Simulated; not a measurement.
# BH₄+ (singlet): one geometry, many settings at distance B1–H3 = 2.639 Å

What do other methods and options give for BH₄+ (singlet) at this geometry, and how long do they take?

Method: the settings change from run to run; program: unnamed code, Gaussian basis.

21 further runs of the same task are left out: 1 for a mislabelled method, 15 that didn't finish, 5 set aside as unsound or not needed.

## 1. The system

The geometry derives from a PBE0/def2-TZVP stationary point (not a proven minimum). One bond is set to the value named and the two fragments are kept rigid.

5 atoms, charge 1, spin multiplicity 1.

Atoms are counted from 1 here; the program's logs count them from 0.

Bond lengths: B1–H2 1.210 Å, B1–H4 1.210 Å, B1–H5 1.210 Å. Angles: H2–B1–H4 90.0°, H2–B1–H5 180.0°, H4–B1–H5 90.0°.

Geometry (Å):

```xyz
5
charge 1, multiplicity 1
B     0.0017    0.0681   -0.0690
H    -0.0139    0.9296    0.7808
H    -0.0448   -1.7854    1.8089
H     0.0230    0.9181   -0.9302
H     0.0173   -0.7933   -0.9189
```

## 2. MRCISD+Q(relaxed)(2,2)/cc-pVDZ

in.yaml

```yaml
crystal:
  periodic: [false, false, false]
  atoms:
    - {symbol: B, position_ang: [0.001710, 0.068148, -0.069047]}
    - {symbol: H, position_ang: [-0.013873, 0.929575, 0.780786]}
    - {symbol: H, position_ang: [-0.044789, -1.785360, 1.808895]}
    - {symbol: H, position_ang: [0.023033, 0.918115, -0.930218]}
    - {symbol: H, position_ang: [0.017293, -0.793278, -0.918880]}
basis:
  gaussian: {orbitals: cc-pVDZ}
total_charge: 1
correlation: {method: fic_mrcisd_q_relaxed, electrons: outside_noble_gas, active_space: {window: {electrons: 2, orbitals: 2}}}
accuracy: high
```

Command:

```sh
dft run in.yaml --threads 1 --pin off --events-out ev --progress --plain --max-ram 2393MiB
```

The program printed, shortened:

```text
Functional definition: HF
  name "HF"
  cite "Fock, Z. Phys. 61, 126 (1930) doi:10.1007/BF01340294"
  parent pbe
[...]
708 factors; integrals over basis functions are off by at most 3.2e-9 eV
[...]
mean field -718.41274676 eV, -26.4011814857 hartree, gradient 5.2e-9 eV, S^2 0.000000; 0 other end points of the search recorded, 0 dependent functions left out; unrestricted orbitals would lower it
reference -718.41274676 eV, -26.4011814857 hartree; 4, 4 occupied and 30, 30 virtual orbitals, 708 factors
state -720.24483401 eV, -26.4685094502 hartree
contracted CI cycle   1: correlation 0.00000000 eV, 0.0000000000 hartree, residual 1.25e1 eV
contracted CI cycle   2: correlation -2.55260205 eV, -0.0938063952 hartree, residual 2.04e0 eV
contracted CI cycle   3: correlation -2.64033976 eV, -0.0970306967 hartree, residual 7.36e-1 eV
contracted CI cycle   4: correlation -2.65217165 eV, -0.0974655103 hartree, residual 3.37e-1 eV
contracted CI cycle   5: correlation -2.65509847 eV, -0.0975730691 hartree, residual 2.11e-1 eV
contracted CI cycle   6: correlation -2.65606877 eV, -0.0976087268 hartree, residual 9.05e-2 eV
contracted CI cycle   7: correlation -2.65623170 eV, -0.0976147143 hartree, residual 2.63e-2 eV
contracted CI cycle   8: correlation -2.65624446 eV, -0.0976151834 hartree, residual 7.81e-3 eV
contracted CI cycle   9: correlation -2.65624583 eV, -0.0976152336 hartree, residual 3.11e-3 eV
contracted CI cycle  10: correlation -2.65624601 eV, -0.0976152405 hartree, residual 1.12e-3 eV
contracted CI cycle  11: correlation -2.65624603 eV, -0.0976152412 hartree, residual 5.15e-4 eV
contracted CI cycle  12: correlation -2.65624604 eV, -0.0976152414 hartree, residual 2.13e-4 eV
contracted CI cycle  13: correlation -2.65624604 eV, -0.0976152415 hartree, residual 9.36e-5 eV
contracted CI cycle  14: correlation -2.65624604 eV, -0.0976152415 hartree, residual 3.18e-5 eV
contracted CI cycle  15: correlation -2.65624604 eV, -0.0976152415 hartree, residual 9.82e-6 eV
contracted CI cycle  16: correlation -2.65624604 eV, -0.0976152415 hartree, residual 3.14e-6 eV
contracted CI cycle  17: correlation -2.65624604 eV, -0.0976152415 hartree, residual 1.64e-6 eV
state -720.24483401 eV, -26.4685094502 hartree; corrected -723.05687627 eV, -26.5718500973 hartree
Total energy: -723.05687627 eV, -26.5718500973 hartree
```

It took 0.57 s on 1 thread of Intel Xeon Platinum 8375C at 2.90GHz, shared host.

From the report: 4 determinants; active occupations 1.51, 0.49.

## 3. CCSDT on UHF/def2-mTZVP

in.yaml, as its differences from that of step 2:

```diff
@@ -9,5 +9,5 @@
 basis:
-  gaussian: {orbitals: cc-pVDZ}
+  gaussian: {orbitals: def2-mTZVP}
 total_charge: 1
-correlation: {method: fic_mrcisd_q_relaxed, electrons: outside_noble_gas, active_space: {window: {electrons: 2, orbitals: 2}}}
-accuracy: high
+magnetization: {spin_polarized: true, initial_magnetization: 0}
+correlation: {method: ccsdt, electrons: outside_noble_gas}
```

The command is unchanged.

The program printed, shortened:

```text
Functional definition: HF
  name "HF"
  cite "Fock, Z. Phys. 61, 126 (1930) doi:10.1007/BF01340294"
  parent pbe
[...]
565 factors; integrals over basis functions are off by at most 2.2e-7 eV
[...]
mean field -720.17549271 eV, -26.4659612048 hartree, gradient 2.6e-6 eV, S^2 0.944560; 7 other end points of the search recorded, 0 dependent functions left out
determinant -720.17549271 eV, -26.4659612048 hartree, with singles and doubles -722.37629321 eV, -26.5468391312 hartree
determinant -716.85412840 eV, -26.3439033174 hartree, with singles and doubles -720.40601092 eV, -26.4744325926 hartree
determinant -718.45250951 eV, -26.4026427398 hartree, with singles and doubles -722.44664386 eV, -26.5494244698 hartree
1 core orbitals not correlated: weight in the atoms' cores, before any rotation towards them, 1.000 or more for the frozen orbitals, at most 0.000 for the correlated occupied ones
reference -720.17549271 eV, -26.4659612048 hartree; 3, 3 occupied and 27, 27 virtual orbitals, 565 factors
second order -1.64719842 eV of doubles, -0.00000000 eV of singles
cycle   1  -1.98753505 eV  change   -3.4e-1 eV  update   5.3e-2
[...]
cycle  23  -2.45388300 eV  change    4.2e-7 eV  update   1.5e-7
WARN: these amplitudes may be one of several solutions (largest doubles amplitude 0.56, level shift 0.00 eV)
Total energy: -722.62937571 eV, -26.5561397417 hartree
```

It took 3.3 s on 1 thread of Intel Xeon Platinum 8375C at 2.90GHz, shared host.

From the report: ⟨S²⟩ of the determinant 0.945 (pure singlet: 0.00); correlation -2.4539 eV; T1 0.113; largest double amplitude 0.56. The determinant is far from a pure spin state, so its energy mixes those of several spin states (harmless only where they are near-degenerate, as at dissociation). The report flags that the cluster equations may have other roots.

## 4. HF/cc-pVDZ

in.yaml, as its differences from that of step 3:

```diff
@@ -9,5 +9,7 @@
 basis:
-  gaussian: {orbitals: def2-mTZVP}
+  gaussian: {orbitals: cc-pVDZ}
 total_charge: 1
-magnetization: {spin_polarized: true, initial_magnetization: 0}
-correlation: {method: ccsdt, electrons: outside_noble_gas}
+magnetization: {spin_polarized: false}
+hamiltonian: {xc: hf}
+scf: {lower_state_search: light}
+output: {orbitals: {seedname: orbitals}}
```

Same command.

The program printed:

```text
Functional definition: HF
  name "HF"
  cite "Fock, Z. Phys. 61, 126 (1930) doi:10.1007/BF01340294"
  parent pbe
  exchange = exact_x
  correlation = 0
304 factors; integrals over basis functions are off by at most 1.2e-3 eV
mean field evaluation 1: about -716.7112 eV, gradient 1.5e1 eV
mean field evaluation 2: about -716.7110 eV, gradient 1.5e1 eV
mean field evaluation 4: about -718.3893 eV, gradient 1.5e0 eV
mean field evaluation 8: about -718.4127 eV, gradient 1.9e-5 eV
mean field -718.41274738 eV, -26.4011815087 hartree, gradient 2.0e-5 eV, S^2 0.000000; 0 other end points of the search recorded, 0 dependent functions left out
reference -718.41274738 eV, -26.4011815087 hartree; 4, 4 occupied and 30, 30 virtual orbitals, 304 factors
Total energy: -718.41274738 eV, -26.4011815087 hartree
```

Run time: 0.15 s. Hardware: 1 thread of Intel Xeon Platinum 8375C at 2.90GHz, shared host.

## 5. CASCI(4,6)/6-31G*

in.yaml, as its differences from that of step 4:

```diff
@@ -9,7 +9,4 @@
 basis:
-  gaussian: {orbitals: cc-pVDZ}
+  gaussian: {orbitals: "6-31G*"}
 total_charge: 1
-magnetization: {spin_polarized: false}
-hamiltonian: {xc: hf}
-scf: {lower_state_search: light}
-output: {orbitals: {seedname: orbitals}}
+correlation: {active_space: {window: {electrons: 4, orbitals: 6}, fixed_orbitals: true, states: [{multiplicity: 1, weights: [1, 1]}]}}
```

Same command.

The program printed:

```text
Functional definition: HF
  name "HF"
  cite "Fock, Z. Phys. 61, 126 (1930) doi:10.1007/BF01340294"
  parent pbe
  exchange = exact_x
  correlation = 0
445 factors; integrals over basis functions are off by at most 2.1e-7 eV
mean field evaluation 1: about -716.6716 eV, gradient 1.4e1 eV
mean field evaluation 2: about -716.6712 eV, gradient 1.4e1 eV
mean field evaluation 4: about -718.2833 eV, gradient 1.5e0 eV
mean field evaluation 8: about -718.3055 eV, gradient 4.4e-6 eV
mean field -718.30546986 eV, -26.3972391324 hartree, gradient 2.2e-6 eV, S^2 0.000000; 0 other end points of the search recorded, 0 dependent functions left out
reference -718.30546986 eV, -26.3972391324 hartree; 4, 4 occupied and 19, 19 virtual orbitals, 445 factors
state -719.96059795 eV, -26.4580639679 hartree
state -716.13058209 eV, -26.3173134811 hartree
Total energy: -718.04559002 eV, -26.3876887245 hartree
```

Run time: 0.15 s. Hardware: 1 thread of Intel Xeon Platinum 8375C at 2.90GHz, shared host.

From the report: 69 determinants; active occupations (of the averaged states) 1.99, 1.49, 0.50, 0.02, 0.00, 0.00.

## 6. NEVPT4(SD)(8,5)/STO-3G

in.yaml, as its differences from that of step 5:

```diff
@@ -9,4 +9,5 @@
 basis:
-  gaussian: {orbitals: "6-31G*"}
+  gaussian: {orbitals: STO-3G}
 total_charge: 1
-correlation: {active_space: {window: {electrons: 4, orbitals: 6}, fixed_orbitals: true, states: [{multiplicity: 1, weights: [1, 1]}]}}
+hamiltonian: {pseudopotentials: {relativity: scalar}}
+correlation: {method: fic_nevpt4_sd, electrons: all, active_space: {window: {electrons: 8, orbitals: 5}, states: [{multiplicity: 1, weights: [1, 0.5, 1, 1]}], root: 0}}
```

The command is unchanged.

The program printed, shortened:

```text
Functional definition: HF
  name "HF"
  cite "Fock, Z. Phys. 61, 126 (1930) doi:10.1007/BF01340294"
  parent pbe
[...]
125 factors; integrals over basis functions are off by at most 2.1e-8 eV
[...]
mean field -708.95141460 eV, -26.0534839420 hartree, gradient 2.3e-6 eV, S^2 0.000000; 0 other end points of the search recorded, 0 dependent functions left out; unrestricted orbitals would lower it
reference -708.95141460 eV, -26.0534839420 hartree; 4, 4 occupied and 5, 5 virtual orbitals, 125 factors
state -710.95166323 eV, -26.1269917232 hartree
state -706.71092497 eV, -25.9711474669 hartree
state -706.47965930 eV, -25.9626486101 hartree
state -701.77395348 eV, -25.7897171111 hartree
state -710.95166323 eV, -26.1269917232 hartree; corrected -712.36103238 eV, -26.1787850845 hartree
state -706.71092497 eV, -25.9711474669 hartree; corrected -708.40520711 eV, -26.0334111872 hartree
state -706.47965930 eV, -25.9626486101 hartree; corrected -708.13524285 eV, -26.0234901834 hartree
state -701.77395348 eV, -25.7897171111 hartree; corrected -703.91366313 eV, -25.8683499903 hartree
Total energy: -712.36103238 eV, -26.1787850845 hartree
Relativity: scalar
```

Wall time 0.36 s (1 thread of Intel Xeon Platinum 8375C at 2.90GHz, shared host).

From the report: 17 determinants; active occupations (of the averaged states) 2.00, 1.74, 1.71, 1.71, 0.83.

## 7. CISDTQ/STO-3G

in.yaml, as its differences from that of step 6:

```diff
@@ -11,3 +11,3 @@
 total_charge: 1
-hamiltonian: {pseudopotentials: {relativity: scalar}}
-correlation: {method: fic_nevpt4_sd, electrons: all, active_space: {window: {electrons: 8, orbitals: 5}, states: [{multiplicity: 1, weights: [1, 0.5, 1, 1]}], root: 0}}
+correlation: {active_space: {ras: {orbitals: [4, 0, 5], electrons: 8, max_holes: 4, max_particles: 4}, fixed_orbitals: true}}
+output: {forces: true}
```

Same command.

The program printed, shortened:

```text
Functional definition: HF
  name "HF"
  cite "Fock, Z. Phys. 61, 126 (1930) doi:10.1007/BF01340294"
  parent pbe
[...]
112 factors; integrals over basis functions are off by at most 3.7e-5 eV
[...]
mean field -708.81941360 eV, -26.0486329948 hartree, gradient 2.3e-6 eV, S^2 0.000000; 0 other end points of the search recorded, 0 dependent functions left out
reference -708.81941360 eV, -26.0486329948 hartree; 4, 4 occupied and 5, 5 virtual orbitals, 112 factors
state -712.34396647 eV, -26.1781579237 hartree
[...]
Total energy: -712.34396647 eV, -26.1781579237 hartree
Atom 0 at     0.001710     0.068148    -0.069047 Å, force    -0.044351    -1.767902     1.791207 eV/Å
Atom 1 at    -0.013873     0.929575     0.780786 Å, force    -0.017284    -0.239261     0.764920 eV/Å
Atom 2 at    -0.044789    -1.785360     1.808895 Å, force     0.020240     0.806778    -0.817413 eV/Å
Atom 3 at     0.023033     0.918115    -0.930218 Å, force     0.049226     1.962224    -1.988090 eV/Å
Atom 4 at     0.017293    -0.793278    -0.918880 Å, force    -0.007831    -0.761838     0.249376 eV/Å
Dipole moment:     0.001692     0.067439    -0.068328 e Å
```

Run time: 0.48 s. Hardware: 1 thread of Intel Xeon Platinum 8375C at 2.90GHz, shared host.

From the report: 2,201 determinants.

## 8. BCCD/cc-pVDZ

in.yaml, as its differences from that of step 7:

```diff
@@ -9,5 +9,7 @@
 basis:
-  gaussian: {orbitals: STO-3G}
+  gaussian: {orbitals: cc-pVDZ}
 total_charge: 1
-correlation: {active_space: {ras: {orbitals: [4, 0, 5], electrons: 8, max_holes: 4, max_particles: 4}, fixed_orbitals: true}}
+magnetization: {spin_polarized: true, initial_magnetization: 0}
+hamiltonian: {xc: {name: PBE}}
+correlation: {method: bccd, electrons: all}
 output: {forces: true}
```

Same command.

The program printed, shortened:

```text
Functional definition: PBE
  name "PBE"
  cite "Perdew, Burke & Ernzerhof, Phys. Rev. Lett. 77, 3865 (1996) doi:10.1103/PhysRevLett.77.3865"
  parent pbe
[...]
304 factors; integrals over basis functions are off by at most 1.2e-3 eV
[...]
mean field -724.64341150 eV, -26.6301541915 hartree, gradient 2.3e-6 eV, S^2 0.550061; 4 other end points of the search recorded, 0 dependent functions left out
reference -719.36239020 eV, -26.4360802385 hartree; 4, 4 occupied and 30, 30 virtual orbitals, 304 factors
second order -2.49453533 eV of doubles, -0.33061364 eV of singles
cycle   1  -3.13061474 eV  change   -6.7e-1 eV  update   6.9e-2
[...]
cycle  20  -3.49567969 eV  change    1.7e-6 eV  update   8.5e-7
WARN: these amplitudes may be one of several solutions (largest doubles amplitude 0.25, level shift 4.16 eV)
[...]
Total energy: -722.85806989 eV, -26.5645440977 hartree
Atom 0 at     0.001710     0.068148    -0.069047 Å, force    -0.041009    -1.634688     1.656236 eV/Å
Atom 1 at    -0.013873     0.929575     0.780786 Å, force    -0.008308    -0.262931     0.345664 eV/Å
Atom 2 at    -0.044789    -1.785360     1.808895 Å, force     0.018118     0.722220    -0.731740 eV/Å
Atom 3 at     0.023033     0.918115    -0.930218 Å, force     0.038072     1.517608    -1.537613 eV/Å
Atom 4 at     0.017293    -0.793278    -0.918880 Å, force    -0.006874    -0.342209     0.267453 eV/Å
Dipole moment:    -0.000382    -0.015241     0.015442 e Å
```

Wall time 4.5 s (1 thread of Intel Xeon Platinum 8375C at 2.90GHz, shared host).

From the report: ⟨S²⟩ of the determinant 0.550 (pure singlet: 0.00); correlation -3.4957 eV; largest double amplitude 0.25. The determinant is far from a pure spin state, so its energy mixes those of several spin states (harmless only where they are near-degenerate, as at dissociation). The report flags that the cluster equations may have other roots.

## 9. MRCISD+Q(4,4)/cc-pVDZ

in.yaml, as its differences from that of step 8:

```diff
@@ -11,5 +11,2 @@
 total_charge: 1
-magnetization: {spin_polarized: true, initial_magnetization: 0}
-hamiltonian: {xc: {name: PBE}}
-correlation: {method: bccd, electrons: all}
-output: {forces: true}
+correlation: {method: fic_mrcisd_q, electrons: valence, active_space: {window: {electrons: 4, orbitals: 4}, states: [{multiplicity: 1, weights: [1, 0.5, 1]}], root: 2}}
```

Same command.

The program printed, shortened:

```text
Functional definition: HF
  name "HF"
  cite "Fock, Z. Phys. 61, 126 (1930) doi:10.1007/BF01340294"
  parent pbe
[...]
630 factors; integrals over basis functions are off by at most 2.2e-7 eV
[...]
mean field -718.41274675 eV, -26.4011814854 hartree, gradient 8.3e-7 eV, S^2 0.000000; 0 other end points of the search recorded, 0 dependent functions left out; unrestricted orbitals would lower it
reference -718.41274675 eV, -26.4011814854 hartree; 4, 4 occupied and 30, 30 virtual orbitals, 630 factors
state -720.28563794 eV, -26.4700089672 hartree
state -716.25804744 eV, -26.3219977463 hartree
state -716.16424729 eV, -26.3185506542 hartree
contracted CI cycle   1: correlation 0.00000000 eV, 0.0000000000 hartree, residual 1.23e1 eV
contracted CI cycle   2: correlation -2.51348052 eV, -0.0923687056 hartree, residual 2.43e0 eV
[...]
contracted CI cycle   4: correlation -3.12823902 eV, -0.1149606637 hartree, residual 2.36e-1 eV
contracted CI cycle   5: correlation -3.12950673 eV, -0.1150072510 hartree, residual 1.07e-1 eV
contracted CI cycle   6: correlation -3.12976447 eV, -0.1150167230 hartree, residual 5.62e-2 eV
contracted CI cycle   7: correlation -3.12982391 eV, -0.1150189071 hartree, residual 2.61e-2 eV
contracted CI cycle   8: correlation -3.12983657 eV, -0.1150193725 hartree, residual 1.03e-2 eV
contracted CI cycle   9: correlation -3.12983853 eV, -0.1150194446 hartree, residual 4.26e-3 eV
contracted CI cycle  10: correlation -3.12983892 eV, -0.1150194589 hartree, residual 1.94e-3 eV
contracted CI cycle  11: correlation -3.12983901 eV, -0.1150194620 hartree, residual 8.26e-4 eV
contracted CI cycle  12: correlation -3.12983902 eV, -0.1150194625 hartree, residual 3.27e-4 eV
state -716.16424729 eV, -26.3185506542 hartree; corrected -719.51358552 eV, -26.4416365639 hartree
Total energy: -719.51358552 eV, -26.4416365639 hartree
```

It took 1.6 s on 1 thread of Intel Xeon Platinum 8375C at 2.90GHz, shared host.

From the report: 18 determinants; active occupations (of the averaged states) 1.78, 1.59, 0.60, 0.03.

## 10. CCSDT(Q)/B on RHF/cc-pVDZ

in.yaml, as its differences from that of step 9:

```diff
@@ -11,2 +11,4 @@
 total_charge: 1
-correlation: {method: fic_mrcisd_q, electrons: valence, active_space: {window: {electrons: 4, orbitals: 4}, states: [{multiplicity: 1, weights: [1, 0.5, 1]}], root: 2}}
+magnetization: {spin_polarized: false}
+correlation: {method: ccsdt_q_b, electrons: valence}
+scf: {lower_state_search: off}
```

The command is unchanged.

The program printed, shortened:

```text
Functional definition: HF
  name "HF"
  cite "Fock, Z. Phys. 61, 126 (1930) doi:10.1007/BF01340294"
  parent pbe
[...]
630 factors; integrals over basis functions are off by at most 2.2e-7 eV
[...]
mean field -718.41274675 eV, -26.4011814854 hartree, gradient 8.3e-7 eV, S^2 0.000000; 0 other end points of the search recorded, 0 dependent functions left out
1 core orbitals not correlated: weight in the atoms' cores, before any rotation towards them, 1.000 or more for the frozen orbitals, at most 0.000 for the correlated occupied ones
reference -718.41274675 eV, -26.4011814854 hartree; 3, 3 occupied and 30, 30 virtual orbitals, 630 factors
second order -3.28152469 eV of doubles, -0.00000000 eV of singles
cycle   1  -3.64707820 eV  change   -6.1e-1 eV  update   1.3e-1
[...]
cycle  16  -4.61230860 eV  change    1.5e-7 eV  update   4.3e-7
perturbative correction -0.00873392 eV, -0.0003209656 hartree
WARN: these amplitudes may be one of several solutions (largest doubles amplitude 0.53, level shift 1.60 eV)
Total energy: -723.03378926 eV, -26.5710016656 hartree
Checks for a lower state left out: stability, starts, cluster_reference, orbital_swaps, neighbouring_geometries, increment
```

Run time: 1.5 s. Hardware: 1 thread of Intel Xeon Platinum 8375C at 2.90GHz, shared host.

From the report: correlation -4.6210 eV; T1 0.103; largest double amplitude 0.53. The report flags that the cluster equations may have other roots.

## 11. The runs in one table

Where basis and cores are those of an earlier FCI/cc-pVDZ run (-723.0348 eV), and the state is the same kind, the miss against it is given. † marks a result that the program doubts.

```
                                                             level         correlated  functions  energy (eV)  from FCI (meV)    time
                                    MRCISD+Q(relaxed)(2,2)/cc-pVDZ  outside noble gas         34    -723.0569           -22.1  0.57 s
                                         CCSDT on UHF/def2-mTZVP †  outside noble gas         31    -722.6294                   3.3 s
                                                        HF/cc-pVDZ                            34    -718.4127          4622.0  0.15 s
                        CASCI(4,6)/6-31G* (mean of several states)                            23    -718.0456                  0.15 s
NEVPT4(SD)(8,5)/STO-3G (lowest root of an average, relativity set)                all          9    -712.3610                  0.36 s
                                                     CISDTQ/STO-3G                all          9    -712.3440                  0.48 s
                                  BCCD/cc-pVDZ (on PBE orbitals) †                all         34    -722.8581                   4.5 s
              MRCISD+Q(4,4)/cc-pVDZ (excited root 2 of an average)            valence         34    -719.5136                   1.6 s
                                       CCSDT(Q)/B on RHF/cc-pVDZ †            valence         34    -723.0338             1.0   1.5 s
```

## 12. Outcome

```
quantity                                    value
    runs                                        9
quickest                       HF/cc-pVDZ, 0.15 s
 slowest  BCCD/cc-pVDZ (on PBE orbitals) †, 4.5 s
```

In words: Total energies in different bases, with other cores or another treatment of relativity can't be set against each other. BCCD/cc-pVDZ (on PBE orbitals) † took 30 times as long as HF/cc-pVDZ; the jobs differ in more than the method. Among the correlated runs with a miss given, it spans -22 to +1 meV. Hartree-Fock, CASSCF and CASCI lack dynamic correlation by design.
